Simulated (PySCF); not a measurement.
# 1,1,1-trifluoroethane (C₂H₃F₃): NMR shifts and spin-spin couplings

Aim: predict the NMR shifts and spin-spin couplings of 1,1,1-trifluoroethane (C₂H₃F₃) (`CC(F)(F)F`).

Programs: PySCF 2.14.0, with density-fitted response routines of our own. Each step states its level of theory. These are calculated values for one molecule in the gas phase, unless marked as measured. Atoms are numbered from 0 throughout.

## (1) The starting structure

8 atoms, charge 0, multiplicity 1; geometry from: GFN2-xTB.

Bonds of the start (Å): C0–C1 1.51, C1–F2 1.34, C1–F3 1.34, C1–F4 1.34, C0–H5 1.09, C0–H6 1.09, C0–H7 1.09.

## (2) Nuclear shieldings: PBE0/pcSseg-1

Job settings and geometry (Å):

```
{"job": {"kind": "nmr", "xc": "PBE0", "basis": "pcSseg-1"}, "charge": 0, "multiplicity": 1}
C      0.809123    -0.038156    -0.078672
C     -0.690419     0.035052     0.061866
F     -1.324263    -0.238015    -1.089051
F     -1.160937    -0.834294     0.969559
F     -1.109175     1.250834     0.446355
H      1.266624     0.186377     0.881215
H      1.131148     0.687774    -0.820656
H      1.086956    -1.040159    -0.395182
```

With the program's defaults for keys left out, this is: GIAO PBE0/pcSseg-1 NMR shielding, non-relativistic, gas phase.

**Question.** This job is followed by: B3LYP/pcJ-1 indirect spin-spin coupling, non-relativistic, gas phase. What will the session give for the following? 13C shifts against TMS (PBE0/pcSseg-1); 1H shifts against TMS (PBE0/pcSseg-1, means over atoms taken as alike); 19F shifts against CFCl3 (PBE0/pcSseg-1, means over atoms taken as alike); largest coupling of the table (B3LYP/pcJ-1).

The runs gave:

```
                                                                 quantity                     value
                                   13C shifts against TMS (PBE0/pcSseg-1)           135.1, 23.4 ppm
   1H shifts against TMS (PBE0/pcSseg-1, means over atoms taken as alike)                  1.85 ppm
19F shifts against CFCl3 (PBE0/pcSseg-1, means over atoms taken as alike)                 -78.8 ppm
                                 measured, and computed on the same scale     F2 σ 258.3, 249.7 ppm
                              largest coupling of the table (B3LYP/pcJ-1)  1J(C,F) C1–F2, -342.3 Hz
```

**Reading.** At PBE0/pcSseg-1: The widest tensor belongs to F2, F3, F4: span 178 ppm, with a paramagnetic part of -224 ppm. The one measured 19F shielding is missed by -8.6 ppm (computed less measured, unscaled). Vibration and temperature are missing from the calculation, so part of the miss against the measured shifts is not the functional's. Of the pairs tabulated at B3LYP/pcJ-1, C1–F2 (mean over like pairs) couples most strongly (-342.3 Hz; Fermi contact -318.2 Hz). Density functionals describe couplings to fluorine poorly, F–F couplings above all, so those rows are rough. The 3 measured couplings differ from the computed sizes by 23.8 Hz on average; vibrational averaging and surroundings are not included.

**Sources of the measured values.**

M. E. Harding, PhD thesis, Mainz 2008 (Harding, Lenhart, Auer, Gauss, JCP 2008, 128, 244111) reports, for the gas: 19F shielding of F2, F3, F4 258.3 ppm.

Wall-clock times with 8 atoms in the input: PBE0/pcSseg-1 NMR shielding, 8.2 s; B3LYP/pcJ-1 indirect spin-spin coupling, 26 s. They ran on one thread (processor not recorded). The times give a sense of scale, and aren't a controlled comparison.
